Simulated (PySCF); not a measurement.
# One shape, several levels: SiF2 (SMILES F[Si]F)

Wanted: a comparison of 6 runs (B3LYP/STO-6G, SVWN5/STO-6G, UPBE0/STO-6G, UMP2/STO-6G, CCSDT/STO-6G, CCSD(T)/STO-6G) of SiF2. Input form: a Python script.

The results are computed with PySCF 2.14.0.

8 further runs of the same task are left out: 8 set aside as unsound or not needed.

**1. The system as given**

The species is SiF2 (3 atoms), meant as a singlet with charge 0. SMILES: `F[Si]F`. One bond was lengthened or shortened from a relaxed shape.

Bond lengths: F1–Si2 1.602 Å, Si2–F3 1.922 Å. Angles: F1–Si2–F3 100.6°.

**2. A single-point energy at B3LYP/STO-6G (run 1)**

input.py reads:

```python
from pyscf import gto, dft

mol = gto.Mole()
mol.atom = '''
F     -0.072541     2.792231     0.270696
Si    -1.511000     0.348437    -0.786606
F      0.809937    -2.268427     0.190295
'''
mol.spin = 0
mol.unit = 'bohr'
mol.verbose = 4
mol.charge = 0
mol.basis = 'sto-6g'
mol.max_memory = 1860
mol.build()

myscf = dft.RKS(mol)
myscf.xc = 'b3lyp'
myscf.conv_tol = 1e-10
myscf.grids.level = 5
myscf.kernel()
if not myscf.converged:
    myscf = myscf.newton().run(myscf.mo_coeff, myscf.mo_occ)

e_tot = myscf.e_tot
print('E(%s) = %.9f' % ('B3LYP', e_tot))
```

Run with:

```
OMP_NUM_THREADS=1 python input.py
```

The log of the run:

```text
PySCF version 2.14.0

[INPUT] num. atoms = 3
[INPUT] num. electrons = 32
[INPUT] charge = 0
[INPUT] spin (= nelec alpha-beta = 2S) = 0
[INPUT] symmetry False subgroup None
[INPUT] Mole.unit = bohr
[INPUT] Symbol           X                Y                Z      unit          X                Y                Z       unit  Magmom
[INPUT]  1 F     -0.038387044057   1.477585012824   0.143246154287 AA   -0.072541000000   2.792231000000   0.270696000000 Bohr   0.0
[INPUT]  2 Si    -0.799586765700   0.184384919841  -0.416253969173 AA   -1.511000000000   0.348437000000  -0.786606000000 Bohr   0.0
[INPUT]  3 F      0.428600202681  -1.200399873036   0.100699777352 AA    0.809937000000  -2.268427000000   0.190295000000 Bohr   0.0

nuclear repulsion = 92.094120418685
number of shells = 11
number of NR pGTOs = 114
number of NR cGTOs = 19
basis = sto-6g
ecp = {}

******** <class 'pyscf.dft.rks.RKS'> ********
method = RKS
initial guess = minao
damping factor = 0
level_shift factor = 0
DIIS = <class 'pyscf.scf.diis.CDIIS'>
diis_start_cycle = 1
diis_space = 8
diis_damp = 0
SCF conv_tol = 1e-10
SCF conv_tol_grad = None
SCF max_cycles = 50
direct_scf = True
direct_scf_tol = 1e-13
XC library pyscf.dft.libxc version 7.0.0
    S. Lehtola, C. Steigemann, M. J.T. Oliveira, and M. A.L. Marques.,  SoftwareX 7, 1–5 (2018)
XC functionals = b3lyp
    P. J. Stephens, F. J. Devlin, C. F. Chabalowski, and M. J. Frisch.,  J. Phys. Chem. 98, 11623 (1994)
radial grids:
    Treutler-Ahlrichs [JCP 102, 346 (1995); DOI:10.1063/1.469408] (M4) radial grids

becke partition: Becke, JCP 88, 2547 (1988); DOI:10.1063/1.454033
pruning grids: <function nwchem_prune>
grids dens level: 5
symmetrized grids: False
atomic radii adjust function: <function treutler_atomic_radii_adjust>
small_rho_cutoff = 0
Set gradient conv threshold to 1e-05
Initial guess from minao.
tot grids = 131312
init E= -486.864373733083
  HOMO = -0.290583733562207  LUMO = -0.04951706805057  gap/eV = 6.55976
cycle= 1 E= -486.832581004339  delta_E= 0.0318  |g|= 0.58  |ddm|= 1.99
  HOMO = 0.131311711483276  LUMO = 0.160071967390989  gap/eV = 0.78261
cycle= 2 E= -484.109887056483  delta_E= 2.72  |g|= 2.71  |ddm|= 3.85
  HOMO = -0.0594189349576911  LUMO = 0.0767178845429803  gap/eV = 3.70447
cycle= 3 E= -486.678095657225  delta_E= -2.57  |g|= 1.16  |ddm|= 3.26
  HOMO = -0.0826855451448966  LUMO = 0.0654249531261279  gap/eV = 4.03029
cycle= 4 E= -487.030252569544  delta_E= -0.352  |g|= 0.176  |ddm|= 1.22
  HOMO = -0.107786105458744  LUMO = 0.069776307763996  gap/eV = 4.83172
cycle= 5 E= -487.041458120252  delta_E= -0.0112  |g|= 0.0545  |ddm|= 0.181
  HOMO = -0.114569274035347  LUMO = 0.0721082490795811  gap/eV = 5.07975
cycle= 6 E= -487.042740662026  delta_E= -0.00128  |g|= 0.00127  |ddm|= 0.0863
  HOMO = -0.11463503253206  LUMO = 0.0720650838240956  gap/eV = 5.08037
cycle= 7 E= -487.042741182288  delta_E= -5.2e-07  |g|= 0.00071  |ddm|= 0.00292
  HOMO = -0.11456948127568  LUMO = 0.0720494567357802  gap/eV = 5.07816
cycle= 8 E= -487.04274138364  delta_E= -2.01e-07  |g|= 0.000214  |ddm|= 0.000806
  HOMO = -0.114544779580972  LUMO = 0.0720425204917937  gap/eV = 5.07730
cycle= 9 E= -487.042741403097  delta_E= -1.95e-08  |g|= 2.39e-05  |ddm|= 0.000294
  HOMO = -0.114541595905232  LUMO = 0.0720416773330058  gap/eV = 5.07719
cycle= 10 E= -487.042741403345  delta_E= -2.49e-10  |g|= 1.82e-06  |ddm|= 3.42e-05
  HOMO = -0.114541376059739  LUMO = 0.0720416149211521  gap/eV = 5.07718
cycle= 11 E= -487.042741403347  delta_E= -1.25e-12  |g|= 2.72e-07  |ddm|= 2.67e-06
  HOMO = -0.114541257310248  LUMO = 0.0720415868319744  gap/eV = 5.07718
Extra cycle  E= -487.042741403346  delta_E= 7.96e-13  |g|= 6.55e-07  |ddm|= 1.45e-06
converged SCF energy = -487.042741403346
E(B3LYP) = -487.042741403
```

Run time: 2.4 s. Hardware: 1 thread of Intel Xeon 6975P-C (Granite Rapids), shared host; peak memory 0.19 GiB.

**3. The energy at SVWN5/STO-6G (run 2)**

mol.xyz reads:

```xyz
3

F     -0.038387     1.477585     0.143246
Si    -0.799587     0.184385    -0.416254
F      0.428600    -1.200400     0.100700
```

run.py reads:

```python
from pyscf import gto, dft

system = gto.Mole()
system.atom = 'mol.xyz'
system.basis = 'sto-6g'
system.spin = 0
system.verbose = 3
system.max_memory = 1860
system.build()

mf = dft.RKS(system)
mf.xc = 'svwn'
mf.grids.level = 5
mf.conv_tol = 1e-10
mf.kernel()
if not mf.converged:
    mf = mf.newton().run(mf.mo_coeff, mf.mo_occ)

e_final = mf.e_tot
print('E(%s) = %.9f' % ('SVWN5', e_final))
```

Run with:

```
OMP_NUM_THREADS=1 python run.py
```

The log of the run:

```text
converged SCF energy = -484.553710600216
E(SVWN5) = -484.553710600
```

Wall time 1.6 s (1 thread of Intel Xeon 6975P-C (Granite Rapids), shared host); peak memory 0.14 GiB.

Runs 3 to 5 aren't shown in full; the table further down has their settings and results.

**4. The energy at CCSD(T)/STO-6G (run 6)**

run.py reads:

```python
from pyscf import gto, scf, cc

system = gto.Mole()
system.atom = '''
F   -0.038387   1.477585   0.143246
Si  -0.799587   0.184385  -0.416254
F    0.428600  -1.200400   0.100700
'''
system.max_memory = 1860
system.verbose = 4
system.basis = 'sto-6g'
system.build()

hf = scf.RHF(system)
hf.conv_tol = 1e-10
hf.kernel()
if not hf.converged:
    hf = hf.newton().run(hf.mo_coeff, hf.mo_occ)

mycc = cc.CCSD(hf, frozen=7)
mycc.kernel()
e_t = mycc.ccsd_t()
energy = mycc.e_tot + e_t
print('E(%s) = %.9f' % ('CCSD(T)', energy))
```

Run with:

```
OMP_NUM_THREADS=1 python run.py
```

The log of the run:

```text
PySCF version 2.14.0

[INPUT] num. atoms = 3
[INPUT] num. electrons = 32
[INPUT] charge = 0
[INPUT] spin (= nelec alpha-beta = 2S) = 0
[INPUT] symmetry False subgroup None
[INPUT] Mole.unit = angstrom
[INPUT] Symbol           X                Y                Z      unit          X                Y                Z       unit  Magmom
[INPUT]  1 F     -0.038387000000   1.477585000000   0.143246000000 AA   -0.072540916744   2.792230975765   0.270695708439 Bohr   0.0
[INPUT]  2 Si    -0.799587000000   0.184385000000  -0.416254000000 AA   -1.511000442763   0.348437151478  -0.786606058255 Bohr   0.0
[INPUT]  3 F      0.428600000000  -1.200400000000   0.100700000000 AA    0.809936616989  -2.268427239928   0.190295420744 Bohr   0.0

nuclear repulsion = 92.094115390304
number of shells = 11
number of NR pGTOs = 114
number of NR cGTOs = 19
basis = sto-6g
ecp = {}

[... 41 lines left out ...]
converged SCF energy = -485.76666650225
[... 12 lines left out ...]
Init t2, MP2 energy = -485.842963783477  E_corr(MP2) -0.0762972812269229
[... 15 lines left out ...]
CCSD converged
[... 2 lines left out ...]
E(CCSD(T)) = -485.870495761
```

Run time: 0.58 s. Hardware: 1 thread of Intel Xeon 6975P-C (Granite Rapids), shared host; peak memory 0.1 GiB.

**5. The series**

```tsv
run	level	follow instability	integration grid	energy (Eh)	dipole moment (D) of the reference	HOMO energy (eV)	LUMO energy (eV)	wall time
1	B3LYP/STO-6G	–	5	-487.042741	1.18	-3.12	1.96	2.4 s
2	SVWN5/STO-6G	–	5	-484.553711	0.91	-1.60	1.37	1.6 s
3	UPBE0/STO-6G	yes	5	-486.765887	1.22	-3.43	2.12	9.3 s
4	UMP2/STO-6G	yes	–	-485.842964	1.84	-6.87	5.82	0.58 s
5	CCSDT/STO-6G	–	–	-485.872055	1.84	-6.87	5.82	1.1 s
6	CCSD(T)/STO-6G	–	–	-485.870496	1.84	-6.87	5.82	0.58 s
```

**6. What came out**

```
                                          quantity          value
                               run 6: total energy  -485.87050 Eh
       run 6: dipole moment (Hartree–Fock density)         1.84 D
        run 6: HOMO energy (Hartree–Fock orbitals)       -6.87 eV
        run 6: LUMO energy (Hartree–Fock orbitals)        5.82 eV
      run 6: HOMO–LUMO gap (Hartree–Fock orbitals)       12.69 eV
run 6: correlation energy (7 core orbitals frozen)     -103.8 mEh
                             run 6: (T) correction     -10.00 mEh
                              run 6: T1 diagnostic          0.026
```

**Reading.** Over runs 1, 2, 3 the dipole moment (its size) runs from 0.91 D (SVWN5/STO-6G) to 1.22 D (UPBE0/STO-6G). Over runs 1, 2, 3 the HOMO–LUMO gap runs from 2.97 eV (SVWN5/STO-6G) to 5.55 eV (UPBE0/STO-6G). Totals of different functionals can't be ranked against each other. In runs 1, 2, 3, 4, 5, 6 the basis is minimal, so the values are rough. All runs together took 16 s, the longest 9.3 s.
